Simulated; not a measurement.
**N2+ (quartet): inputs that go wrong**

2 inputs are run for N2+ (quartet) as typed; the log has to tell whether the result can be used and what must change.

Program: an electronic-structure code, Gaussian basis. Level of theory: the settings change from run to run. These are calculated values, not measurements.

19 further runs of the same task are left out: 8 that didn't finish, 11 set aside as unsound or not needed. Runs told in other sessions of the task aren't counted.

### 1 The system

The geometry is a PBE0/def2-TZVP stationary point (not a proven minimum) of the parent state, kept for this charge and spin.

2 atoms, charge 1, spin multiplicity 4.

Atoms are counted from 1 here; the program's logs count them from 0.

Bond lengths: N1–N2 1.266 Å.

### 2 Attempt 1

The input, in.yaml:

```yaml
crystal:
  periodic: [false, false, false]
  atoms:
    - {symbol: N, position_ang: [0.000000, 0.000000, 0.000000]}
    - {symbol: N, position_ang: [0.000000, 0.000000, 1.266308]}
basis:
  gaussian: {orbitals: cc-pCVTZ}
total_charge: 1
magnetization: {spin_polarized: false, initial_magnetization: 3}
correlation: {method: qcisd_t, electrons: outside_noble_gas}
```

Command:

```console
$ dft run in.yaml --threads 1 --pin off --events-out ev --progress --plain --max-ram 2393MiB
```

Log:

```text
Error: YAML parse error: error: line 10 column 23: unknown variant `qcisd_t`, expected one of mp2, rpa, ccsd, ccsd_t, bccd, bccd_t, ccsdt, ccsdt_q, ccsdt_q_b, ccsdtq, fci, sc_nevpt2, fic_nevpt4_sd, fic_mrcisd_q, fic_mrcisd_q_relaxed
  --> <input>:10:23
   |
 8 | total_charge: 1
 9 | magnetization: {spin_polarized: false, initial_magnetization: 3}
10 | correlation: {method: qcisd_t, electrons: outside_noble_gas}
   |                       ^ unknown variant `qcisd_t`, expected one of mp2, rpa, ccsd, ccsd_t, bccd, bccd_t, ccsdt, ccsdt_q, ccsdt_q_b, ccsdtq, fci, sc_nevpt2, fic_nevpt4_sd, fic_mrcisd_q, fic_mrcisd_q_relaxed
```

Run time: 0.03 s. Hardware: 1 thread of Arm Neoverse V1, shared host.

What is wrong: The run was refused. The method's name isn't one that the program knows. Fix: name one from the list in the message.

### 3 Attempt 2

The input, in.yaml:

```yaml
crystal:
  periodic: [false, false, false]
  atoms:
    - {symbol: N, position_ang: [0.000000, 0.000000, 0.000000]}
    - {symbol: N, position_ang: [0.000000, 0.000000, 1.266308]}
basis:
  gaussian: {orbitals: def2-TZVPP, point_charges: [{charge: 1.00, position_ang: [4.191, 0.646, 0.741]}]}
total_charge: 1
magnetization: {spin_polarized: false, initial_magnetization: 3}
correlation: {method: ccsdtq, electrons: all}
accuracy: high
```

The command is unchanged.

Log:

```text
Functional definition: HF
  name "HF"
  cite "Fock, Z. Phys. 61, 126 (1930) doi:10.1007/BF01340294"
  parent pbe
  exchange = exact_x
  correlation = 0
896 factors; integrals over basis functions are off by at most 3.6e-9 eV
mean field evaluation 1: about -2941.3091 eV, gradient 8.1e0 eV
mean field evaluation 2: about -2941.3153 eV, gradient 8.1e0 eV
mean field evaluation 4: about -2941.6625 eV, gradient 1.9e0 eV
mean field evaluation 8: about -2941.4719 eV, gradient 1.0e0 eV
mean field evaluation 16: about -2943.5832 eV, gradient 6.4e-2 eV
mean field evaluation 32: about -2941.4691 eV, gradient 7.2e-2 eV
mean field evaluation 64: about -2941.6817 eV, gradient 1.4e0 eV
mean field evaluation 96: about -2942.7789 eV, gradient 6.8e0 eV
mean field evaluation 128: about -2942.7089 eV, gradient 4.8e-1 eV
mean field evaluation 160: about -2942.6788 eV, gradient 3.2e-1 eV
mean field evaluation 192: about -2942.6789 eV, gradient 3.1e-2 eV
mean field evaluation 224: about -2941.5318 eV, gradient 1.0e0 eV
mean field evaluation 256: about -2941.3580 eV, gradient 2.7e-3 eV
mean field evaluation 288: about -2943.5097 eV, gradient 7.1e-1 eV
mean field evaluation 320: about -2942.6927 eV, gradient 8.2e-3 eV
mean field evaluation 352: about -2941.3581 eV, gradient 6.0e-3 eV
mean field evaluation 384: about -2942.6789 eV, gradient 2.0e-2 eV
mean field evaluation 416: about -2942.6926 eV, gradient 2.1e-1 eV
mean field evaluation 448: about -2941.3580 eV, gradient 9.0e-4 eV
mean field evaluation 480: about -2942.5798 eV, gradient 5.1e0 eV
mean field evaluation 512: about -2941.4756 eV, gradient 2.4e-3 eV
mean field evaluation 544: about -2943.5833 eV, gradient 1.8e-2 eV
mean field evaluation 576: about -2942.7282 eV, gradient 2.1e-1 eV
mean field evaluation 608: about -2941.4711 eV, gradient 8.0e-1 eV
mean field evaluation 640: about -2937.3463 eV, gradient 1.4e0 eV
mean field -2943.58333156 eV, -108.1746922025 hartree, gradient 2.0e-8 eV, S^2 3.750000; 22 other end points of the search recorded, 0 dependent functions left out
mean field evaluation 672: about -2942.0663 eV, gradient 1.3e0 eV
mean field evaluation 704: about -2943.9298 eV, gradient 7.1e-2 eV
mean field evaluation 736: about -2942.2404 eV, gradient 7.8e0 eV
mean field evaluation 768: about -2943.5359 eV, gradient 8.3e-1 eV
mean field evaluation 800: about -2943.8530 eV, gradient 2.1e0 eV
determinant -2943.58333156 eV, -108.1746922025 hartree, with singles and doubles -2952.00833990 eV, -108.4843055481 hartree
determinant -2943.53460233 eV, -108.1729014362 hartree, with singles and doubles -2951.98110915 eV, -108.4833048367 hartree
determinant -2942.72794252 eV, -108.1432572350 hartree, with singles and doubles -2952.57964769 eV, -108.5053007223 hartree
determinant -2942.71675184 eV, -108.1428459851 hartree, with singles and doubles -2952.57446910 eV, -108.5051104126 hartree
determinant -2942.69266117 eV, -108.1419606692 hartree, with singles and doubles -2952.62569018 eV, -108.5069927526 hartree
determinant -2942.67887171 eV, -108.1414539160 hartree, with singles and doubles -2952.60763658 eV, -108.5063292949 hartree
determinant -2941.74554187 eV, -108.1071546769 hartree, with singles and doubles -2951.29451015 eV, -108.4580727888 hartree
determinant -2941.47561520 eV, -108.0972350549 hartree, with singles and doubles -2951.43288391 eV, -108.4631579305 hartree
determinant -2941.35800501 eV, -108.0929129601 hartree, with singles and doubles -2951.31587407 eV, -108.4588578982 hartree
determinant -2942.72794252 eV, -108.1432572350 hartree, with singles and doubles -2952.61034714 eV, -108.5064289061 hartree
determinant -2942.71675184 eV, -108.1428459851 hartree, with singles and doubles -2952.58530656 eV, -108.5055086820 hartree
determinant -2942.69266117 eV, -108.1419606692 hartree, with singles and doubles -2952.61365121 eV, -108.5065503285 hartree
determinant -2942.67887171 eV, -108.1414539160 hartree, with singles and doubles -2952.58791805 eV, -108.5056046525 hartree
mean field evaluation 832: about -2942.6927 eV, gradient 2.0e-4 eV
reference -2942.69266117 eV, -108.1419606692 hartree; 8, 5 occupied and 54, 57 virtual orbitals, 896 factors
second order -9.09706665 eV of doubles, -0.24076497 eV of singles
Error: with its amplitudes the run needs 54.55 GiB of memory by its plan, which may be too low or too high, and 2.33 GiB are given
refused for memory
```

Run time: 28 s. Hardware: 1 thread of Arm Neoverse V1, shared host; peak memory 0.32 GiB.

What is wrong: The run was refused for memory. The method is too large for the memory allowed. Cure: freeze cores, shrink the basis or take a lower level.

### 4 How the runs ended

```tsv
attempt	level	ended	cause	time
1	'qcisd_t'/cc-pCVTZ	refused	the method's name isn't one that the program knows	0.03 s
2	CCSDTQ on ROHF/def2-TZVPP	out of memory	the method is too large for the memory allowed	28 s
```

1 refused, 1 out of memory.
